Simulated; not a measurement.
System: rock-salt RbI. Method: BLYP (plane waves, PAW).

Numerical settings: plane-wave cutoff 520 eV, 8×8×8 k mesh, Fermi–Dirac smearing 0.01 eV, scalar-relativistic PAW data made under PBE.

Energies at three volumes about the minimum:

| V (Å³/atom) | E − E_lowest (meV/atom) |
|---|---|
| 55.046 | 0.58 |
| 56.170 | 0.00 |
| 57.293 | 0.54 |

Q: Fit a parabola by hand: where is the minimum, what lattice constant follows, and what is the bulk modulus?

A: Slopes: (0.00 − 0.58)/(56.170 − 55.046) = -0.516 and (0.54 − 0.00)/(57.293 − 56.170) = 0.481 meV/Å³. Curvature E″ = 2 × (0.481 − (-0.516))/(57.293 − 55.046) = 0.887 meV/Å⁶. From the middle of the first interval, the slope vanishes at V0 = 55.6080 − (-0.516)/0.887 = 56.190 Å³/atom. B = V0 E″ = 56.190 × 0.887 meV/Å³ × 0.1602 GPa per meV/Å³ = 7.99 GPa. With 8 atoms in the cube, a = (8 × 56.190)^(1/3) = 7.660 Å. The full Birch–Murnaghan fit to all volumes gives V0 = 56.171 Å³/atom and B0 = 7.97 GPa.

Measured, for comparison: bulk modulus 13.1 GPa (4 K, zero-point motion not removed; as tabulated in Doll and Stoll (1998), arXiv:cond-mat/9801031); lattice constant a 7.263 Å (low temperature, zero-point motion not removed; as tabulated in Doll and Stoll (1998), arXiv:cond-mat/9801031). Computed (rounded) less measured: bulk modulus -39 %.

Note: the cell is over a tenth larger than the published one: the level's own overestimate first of all, though another phase or state, or a fault of the published cell, is possible.

The program is a code for electronic structure.
